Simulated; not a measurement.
V$_{3}$Si (A15 (Cr3Si type)): measured values beside static-lattice DFT from the program (plane waves, PAW), each functional on its own relaxed cell.

Basis and source of the measured values:
- a, V: temperature not stated; as given in arXiv:2309.11055
- B₀, K_Hill, C44: room temperature; 300 K; as given in Z. W. Lu, Barry M. Klein, Physical Review Letters (1997), arXiv:cond-mat/9704251
- ΔH_f: room temperature; 298 K; as given in Amanda Wang, Ryan Kingsbury, Matthew McDermott et al., Scientific Reports (2021), doi:10.1038/s41598-021-94550-5

```csv
quantity,measured,r²SCAN
a (Å),4.724,?
V (Å³/atom),13.18,?
B₀ (GPa),171,?
K_Hill (GPa),171,?
C44 (GPa),80.9,?
ΔH_f (eV/atom),-0.48,?
```

Task: Some entries are withheld; supply them.

Result: 
- a (Å), r²SCAN: 4.678
- V (Å³/atom), r²SCAN: 12.79
- B₀ (GPa), r²SCAN: 205
- K_Hill (GPa), r²SCAN: 206
- C44 (GPa), r²SCAN: 79.8
- ΔH_f (eV/atom), r²SCAN: -0.51

Where the basis is not the static lattice, differences also hold thermal and zero-point effects, which the calculations leave out.

Spin orders computed, not proven ground states: V3Si, A15 (Cr3Si type) ferromagnetic. The cell was relaxed under the symmetry of its start.

Potentials: the later of the program's two PAW sets.

The program is a plane-wave DFT code.

Formation energies count from the lowest solids of the elements computed at the same level, not from gases.
